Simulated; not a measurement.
HfS2 (CdI2 type): measured values beside static-lattice DFT from the program (plane waves, PAW), each functional on its own relaxed cell.

Basis and source of the measured values:
- a, c: temperature not stated; as given in Torbjörn Björkman, The Journal of Chemical Physics (2014), arXiv:1406.2436
- gap: fundamental, indirect; temperature not stated; as given in Miłosz Rybak, Tomasz Woźniak, Magdalena Birowska et al., Nanomaterials (2022), arXiv:2210.12074

```tsv
quantity	measured	r²SCAN
a (Å)	3.635	[?]
c (Å)	5.830	[?]
gap (eV)	1.80	[?]
```

Task: Fill in the missing entries.

Result: 
- a (Å), r²SCAN: 3.648
- c (Å), r²SCAN: 6.130
- gap (eV), r²SCAN: 1.55

Where the basis is not the static lattice, differences also hold thermal and zero-point effects, which the calculations leave out.

Weakly bound layers, chains or molecules computed without a dispersion correction, so cells and soft constants are ill determined: HfS2, CdI2 type. The cell was relaxed under the symmetry of its start. Rows with no word on spin ran without spin polarisation. Scalar-relativistic: spin–orbit coupling is off unless named, which matters more the heavier the elements.

Potentials: the later of the program's two PAW sets.

The program is a plane-wave DFT code.
